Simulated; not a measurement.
Task: P (black phosphorus, Cmce) is relaxed with plane-wave PAW LDA. What lattice parameters of the conventional cell result?

Result: a = 3.312 Å, b = 10.172 Å, c = 4.119 Å.

Task: Give the free coordinates with the occupied sites.

Result: In one choice of origin and axes:

```tsv
atom	site	symmetry	x	y	z
P	8f	m..	0.0000	0.3935	0.4293
```

Task: Is it a metal or does it have a gap at this level?

Result: No gap at this level.

Measured, for comparison: gap (eV) 0.35 [temperature not stated; as given in arXiv:1807.05623] against 0.00. The calculation is for a static lattice.

The LDA relaxation kept the symmetry of its start. A crystal of weakly bound layers computed without a dispersion correction: the cell and the soft elastic constants depend strongly on that.

Potentials: the earlier of the program's two PAW sets. The files were generated under PBE; for other functionals the program regenerates the frozen cores, and for LDA and PBEsol the local potential too.
